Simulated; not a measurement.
## Se: computed property card

Se:
```cif
data_Se3
_chemical_formula_sum 'Se3'
_space_group_name_H-M_alt 'P3121'
_space_group_IT_number 152
_space_group_name_Hall 'P 31 2"'
_cell_length_a 4.03691
_cell_length_b 4.03691
_cell_length_c 5.12287
_cell_angle_alpha 90.000
_cell_angle_beta 90.000
_cell_angle_gamma 120.000
loop_
_atom_site_label
_atom_site_type_symbol
_atom_site_symmetry_multiplicity
_atom_site_Wyckoff_symbol
_atom_site_fract_x
_atom_site_fract_y
_atom_site_fract_z
_atom_site_occupancy
Se1 Se 3 b 0.75125 0.75125 0.50000 1
```

Space group P3_121 (No. 152), trigonal Se type; conventional cell a = 4.037 Å, b = 4.037 Å, c = 5.123 Å, α = 90.00°, β = 90.00°, γ = 120.00°.

Method: DFT-PBEsol with PAW potentials. The cell and atoms are relaxed at this level. Other levels are named where they apply.

**Cell and energy**

```
Quantity              Value
---------------  ----------
Volume per atom    24.10 Å³
Density          5.44 g/cm³
```

**Electronic structure**

```
Quantity                                                                    Value
----------------------------------------  ---------------------------------------
Band gap                                                       0.39 eV (indirect)
Valence-band maximum                      on the L–H line, 79 % of the way from L
Conduction-band minimum                               at H (2 equivalent valleys)
Smallest direct gap on the standard path                                  0.44 eV
```

Measured values beside these (the calculation is for a static lattice, so differences also hold thermal and zero-point effects unless the basis says static lattice):

| quantity | measured | PBEsol | basis and source |
|---|---|---|---|
| gap (eV) | 1.95 | 0.39 (no spin–orbit coupling) | optical gap; temperature not stated; as given in Hadeel Moustafa, Jiban Kangsabanik, Fabian Bertoldo et al., Physical Review Materials (2024), arXiv:2306.05092 |

Symmetry was held in the PBEsol relaxation. A crystal of weakly bound chains computed without a dispersion correction: the cell and the soft elastic constants depend strongly on that. Scalar-relativistic: spin–orbit coupling is off unless named, which matters more the heavier the elements.

Potentials: the earlier of the program's two PAW sets. The files were generated under PBE; for other functionals the program regenerates the frozen cores, and for LDA and PBEsol the local potential too.
